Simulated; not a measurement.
## Chalcopyrite ZnSiP2: properties by level of theory

Reference values: lattice constant a 5.399 Å (measured, 293 K, not corrected to a static lattice; as tabulated in Martinez et al. (2015), arXiv:1506.05371); lattice parameter c 10.450 Å (measured, 293 K, no zero-point or thermal correction; as tabulated in Martinez et al. (2015), arXiv:1506.05371); band gap 2.1 eV (measured, temperature not stated, not corrected to a static lattice, single crystal, optical, our sources range from 2.07 to 2.30; as tabulated in Martinez et al. (2015), arXiv:1506.05371).

```tsv
level (code)	lattice parameter a (Å)	lattice parameter c (Å)	cohesive energy (eV/atom)	band gap (eV)
PBE	___	10.540	3.49	___
revPBE	___	10.593	___	___
RPBE	5.468	10.613	___	1.49
rVV10	___	___	3.56	___
HSE06	___	10.466	3.50	2.01
```

### Question
Fill in the missing entries.

### Answer

- PBE, lattice parameter a (Å): 5.418
- PBE, band gap (eV): 1.36
- revPBE, lattice parameter a (Å): 5.454
- revPBE, cohesive energy (eV/atom): 3.18
- revPBE, band gap (eV): 1.45
- RPBE, cohesive energy (eV/atom): 3.13
- rVV10, lattice parameter a (Å): 5.435
- rVV10, lattice parameter c (Å): 10.579
- rVV10, band gap (eV): 1.39
- HSE06, lattice parameter a (Å): 5.402

Differences from the reference values (errors of the level alone only where the reference is corrected to a static lattice):

```
level   lattice constant a (%)  lattice parameter c (%)  band gap (eV)
------  ----------------------  -----------------------  -------------
PBE                      +0.35                    +0.86          -0.74
revPBE                   +1.02                    +1.37          -0.65
RPBE                     +1.28                    +1.56          -0.61
rVV10                    +0.67                    +1.23          -0.71
HSE06                    +0.06                    +0.15          -0.09
```

Nearest: lattice constant a, not ranked (reference at room or unstated temperature); lattice parameter c, not ranked (reference at room or unstated temperature); band gap, HSE06.

Computed values are for a static lattice.  Each level is taken at its own relaxed cell. Cutoffs and k meshes differ between the levels. The program's density-functional and Hartree–Fock values are scalar-relativistic unless marked +SOC, with PAW data made under PBE.

The program's density-functional and Hartree–Fock values are scalar-relativistic unless marked +SOC, with PAW data made under PBE.

Differences are worked out from the printed values.

Free atoms are spin-polarised, in the lowest state found; at levels without +SOC their spin–orbit coupling is left out.

The computed numbers hold no vibrational or temperature effects.
